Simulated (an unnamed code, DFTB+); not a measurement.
# bcc Fe: properties by level of theory

Reference values: lattice constant a 2.853 Å (measured, static lattice: zero-point anharmonic expansion removed; as tabulated in Mejia-Rodriguez and Trickey (2018), arXiv:1807.09216); bulk modulus 174 GPa (measured, corrected for temperature and zero-point phonon effects, sources range from 170 to 175; as tabulated in Levämäki et al. (2014), arXiv:1402.3671).

```tsv
level (code)	equilibrium lattice constant a (Å)	bulk modulus (GPa)
GFN1-xTB (DFTB+)	2.843	129
RPBE (unnamed code)	2.861	160
PBE-D3(BJ) (unnamed code)	[?]	212
```

### Question
Some entries are withheld; supply them.

### Answer

- PBE-D3(BJ) (unnamed code), equilibrium lattice constant a (Å): 2.807

Differences from the reference values (errors of the level alone only where the reference is corrected to a static lattice):

```json
[
 {"level": "GFN1-xTB", "lattice constant a (%)": "-0.35", "bulk modulus (%)": "-26"},
 {"level": "RPBE", "lattice constant a (%)": "+0.28", "bulk modulus (%)": "-8.0"},
 {"level": "PBE-D3(BJ)", "lattice constant a (%)": "-1.61", "bulk modulus (%)": "+22"}
]
```

Nearest: lattice constant a, RPBE or GFN1-xTB; bulk modulus, RPBE.

Caveats: the method was fitted mainly to molecules (GFN1-xTB). The unnamed code's density-functional and Hartree–Fock values are scalar-relativistic unless marked +SOC, with PAW data made under PBE.

Spin-polarised runs: RPBE (parallel moments), PBE-D3(BJ) (parallel moments). GFN1-xTB was run without spin polarisation, so not in iron's ferromagnetic ground state, and its close lattice constant doesn't show that it describes iron well. Its bulk modulus is rough: the fitted curve has its minimum at 11.38 Å³/atom, the relaxed cell 11.49 Å³/atom.

Differences are worked out from the printed values.

Static lattice: no zero-point or thermal effects.
